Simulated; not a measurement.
**Ladder of methods for the Γ–Γ gap of fluorite CaF₂**

Reference value: 12.1 eV (measured, temperature not stated, no zero-point or thermal correction; as tabulated in Cadelano and Cappellini (2011), arXiv:1107.5962).

Q: Put these levels in order of the Γ–Γ gap that they give for fluorite CaF₂, smallest first: BLYP, r²SCAN0, r²SCANh.

A: BLYP (7.65 eV), r²SCANh (9.23 eV), r²SCAN0 (10.79 eV)

Differences against the reference: BLYP -4.45 eV, r²SCAN0 -1.31 eV, r²SCANh -2.87 eV.

Semilocal Kohn–Sham gaps run low as a rule, and all computed values are for a static lattice, while measured ones hold electron–phonon shifts unless said otherwise.  Values are at the measured cell. K meshes differ between the levels. The program's density-functional and Hartree–Fock values are scalar-relativistic unless marked +SOC, with PAW data made under PBE.

Differences are worked out from the printed values.
